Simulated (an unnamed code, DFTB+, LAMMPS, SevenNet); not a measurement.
Equilibrium volume per atom of hcp Tl: levels of theory against measurement

Reference value: 27.99 Å³/atom (measured, copied from a table, unchecked, extrapolated to 0 K and zero-point effects removed; as tabulated in Lejaeghere et al. (2013), arXiv:1204.2733).

| level (code) | value (Å³/atom) | error (%) |
|---|---|---|
| Lennard-Jones uff-vdw (LAMMPS) | 53.45 | +91 |
| GFN1-xTB (DFTB+) | 40.22 | +44 |
| SevenNet-l3i5 (SevenNet) | 31.25 | +11.6 |
| LDA (unnamed code) | 27.29 | -2.5 |
| PBE (unnamed code) | 31.43 | +12.3 |
| PBE+SOC (unnamed code) | 30.91 | +10.4 |
| PBE-D3(BJ) (unnamed code) | 29.61 | +5.8 |
| PBE-D4 (unnamed code) | 29.61 | +5.8 |
| r²SCAN+rVV10 (unnamed code) | 29.11 | +4.0 |

Leaving aside Lennard-Jones uff-vdw, which can be fitted to such values or carry a doubt: Nearest, and too close to rank with a margin of 1.0 % (twice that across the reference) picked here for doubts on the reference and the settings: LDA (-2.5 %), r²SCAN+rVV10 (+4.0 %). GFN1-xTB (+44 %) lies farthest from it. No level tried lands within 2 %.

Density-functional levels without +SOC have no spin–orbit coupling. Lennard-Jones uff-vdw, GFN1-xTB: the cell moved over 20 % in volume from its start. GFN1-xTB: the cell also collapsed along c (a = 4.67 Å, c = 4.25 Å), so its volume is that of a structure that is no longer close-packed. Lennard-Jones uff-vdw: this is a force field's van der Waals term alone, without bonds or charges. GFN1-xTB: the method was fitted mainly to molecules. PBE: the cell stayed hcp (a = 3.58 Å, c = 5.65 Å), so the large volume isn't due to another phase. PBE-D3(BJ) and PBE-D4 ended on the same cell within the relaxation's threshold, so a small difference between them isn't resolved. Cutoffs and k meshes differ between the levels. The unnamed code's density-functional and Hartree–Fock values are scalar-relativistic unless marked +SOC, with PAW data made under PBE.

Machine-learned potentials (SevenNet-l3i5) are trained on DFT data, which may include these solids.

Differences are worked out from the printed values.

The unnamed code is a first-principles code.
